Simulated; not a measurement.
Q: Rh (fcc (Cu type), space group No. 225) is relaxed with plane-wave PAW LDA. What lattice parameters of the conventional cell result?

A: a = 3.754 Å.

Measured, for comparison: a (Å) 3.794 [static lattice; 0 K; as given in Daniel Mejia-Rodriguez, S. B. Trickey, Physical review. B. (2018), arXiv:1807.09216] against 3.754. The calculation is for a static lattice.

Space group Fm-3m (fcc (Cu type)). The LDA relaxation kept the symmetry of its start. No spin polarisation was allowed.

Potentials: the earlier of the program's two PAW sets. The files were generated under PBE; for other functionals the program regenerates the frozen cores, and for LDA and PBEsol the local potential too.
